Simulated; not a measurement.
InAs:
Space group F-43m (No. 216); a = 6.026 Å, b = 6.026 Å, c = 6.026 Å, α = 90.00°, β = 90.00°, γ = 90.00°

| atom | site | symmetry | x | y | z |
|---|---|---|---|---|---|
| In | 4d | -43m | 0.7500 | 0.7500 | 0.7500 |
| As | 4a | -43m | 0.0000 | 0.0000 | 0.0000 |
(The calculation used a cell of 2 atoms; values per cell refer to that cell.)

Relaxed with LDA.

Question: Decompose the optical modes at the zone centre into irreducible representations, and say which are infrared and Raman allowed.

Answer: Point group -43m: Γ_opt = T2. Infrared: T2. Raman: T2.

Question: Assign frequencies (DFPT, LDA (plane waves, PAW)).

Answer: T2 215 cm⁻¹.

The LDA relaxation kept the symmetry of its start. The measured gap is 0.44 eV (E0, Γ; static lattice; as given in arXiv:2302.06325), which this level misses. As this level gives no gap, phonon frequencies hold no LO–TO term and depend on the k-mesh and smearing (Fermi–Dirac, 0.1 eV here).

Potentials: the earlier of the program's two PAW sets. The files were generated under PBE; for other functionals the program regenerates the frozen cores, and for LDA and PBEsol the local potential too.
